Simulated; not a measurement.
# BF₂ (doublet): inputs that go wrong

2 inputs are run for BF₂ (doublet) as typed; the log has to tell whether the result can be used and what must change.

Method: the settings change from run to run; program: unnamed code, Gaussian basis.

29 further runs of the same task are left out: 3 for a known fault of the program, 13 that didn't finish, 13 set aside as unsound or not needed.

### Step 1. The geometry

The geometry is a PBE0/def2-TZVP stationary point (not a proven minimum) of the parent state, kept for this charge and spin.

3 atoms, charge 0, spin multiplicity 2.

Atoms are counted from 1 here; the program's logs count them from 0.

Bond lengths: B1–F2 1.470 Å, B1–F3 1.470 Å. Angles: F2–B1–F3 82.4°.

As a file:

```
B     0.0000   -0.8609    0.0000
F     0.0000    0.2450   -0.9680
F     0.0000    0.2450    0.9680
```

### Step 2. Input 1

in.yaml reads:

```yaml
crystal:
  periodic: [false, false, false]
  atoms:
    - {symbol: B, position_ang: [0.000000, -0.860948, 0.000000]}
    - {symbol: F, position_ang: [0.000000, 0.244960, -0.967951]}
    - {symbol: F, position_ang: [0.000000, 0.244960, 0.967951]}
basis:
  gaussian: {orbitals: 6-31G}
magnetization: {spin_polarized: false, initial_magnetization: 1}
hamiltonian: {pseudopotentials: {relativity: scalar}}
correlation: {method: sc_nevpt2, electrons: outside_noble_gas, active_space: {window: {electrons: 3, orbitals: 2}}}
output: {forces: true}
```

Command:

```bash
$ dft run in.yaml --threads 1 --pin off --events-out ev --progress --plain --max-ram 2393MiB
```

The log of the run:

```text
Functional definition: HF
  name "HF"
  cite "Fock, Z. Phys. 61, 126 (1930) doi:10.1007/BF01340294"
  parent pbe
  exchange = exact_x
  correlation = 0
278 factors; integrals over basis functions are off by at most 1.5e-4 eV
mean field evaluation 1: about -6081.6660 eV, gradient 3.4e1 eV
mean field evaluation 2: about -6081.8306 eV, gradient 3.5e1 eV
mean field evaluation 4: about -6085.1564 eV, gradient 2.2e0 eV
mean field evaluation 8: about -6085.2347 eV, gradient 1.1e-1 eV
mean field -6085.23479021 eV, -223.6282538200 hartree, gradient 2.7e-6 eV, S^2 0.750000; 0 other end points of the search recorded, 0 dependent functions left out
reference -6085.23479021 eV, -223.6282538200 hartree; 12, 11 occupied and 15, 16 virtual orbitals, 278 factors
state -6085.23479021 eV, -223.6282538200 hartree
state -6085.23479021 eV, -223.6282538200 hartree; corrected -6093.16091869 eV, -223.9195336690 hartree
WARN: 1 active orbitals are nearly empty or full. The corrections depend on them more than the energy does, and are more stable in an active space without them
the calculation of the forces begins
Error: an active orbital is full or empty, and SC-NEVPT2 has no forces then: leave it out of the active space
```

It took 0.42 s on 1 thread of Arm Neoverse V1, shared host.

**Diagnosis.** The run stopped with an error. It says: «an active orbital is full or empty, and SC-NEVPT2 has no forces then: leave it out of the active space». Cure: drop the forces, or choose an active space whose orbitals are all partly filled.

### Step 3. Input 2

in.yaml reads:

```yaml
crystal:
  periodic: [false, false, false]
  atoms:
    - {symbol: B, position_ang: [0.000000, -0.860948, 0.000000]}
    - {symbol: F, position_ang: [0.000000, 0.244960, -0.967951]}
    - {symbol: F, position_ang: [0.000000, 0.244960, 0.967951]}
basis:
  gaussian: {orbitals: cc-pVDZ}
magnetization: {spin_polarized: true, initial_magnetization: 2}
correlation: {method: ccsd, electrons: outside_noble_gas}
```

Same command.

The log of the run:

```text
Error: a molecule whose nuclei and cores have a total charge of 23 cannot have a net charge of 0 together with 2 unpaired electrons
```

It took 0.03 s on 1 thread of Arm Neoverse V1, shared host.

What is wrong: The run was refused. The number of unpaired electrons doesn't fit the electron count. Fix: make charge and initial_magnetization agree.

### Step 4. Summary

| input | level | ended | cause | time |
| --- | --- | --- | --- | --- |
| 1 | NEVPT2(3,2)/6-31G | stopped by an error | an active orbital is full or empty, and SC-NEVPT2 has no forces then: leave it out of the active space | 0.42 s |
| 2 | CCSD on UHF/cc-pVDZ | refused | the number of unpaired electrons doesn't fit the electron count | 0.03 s |

1 stopped by an error, 1 refused.
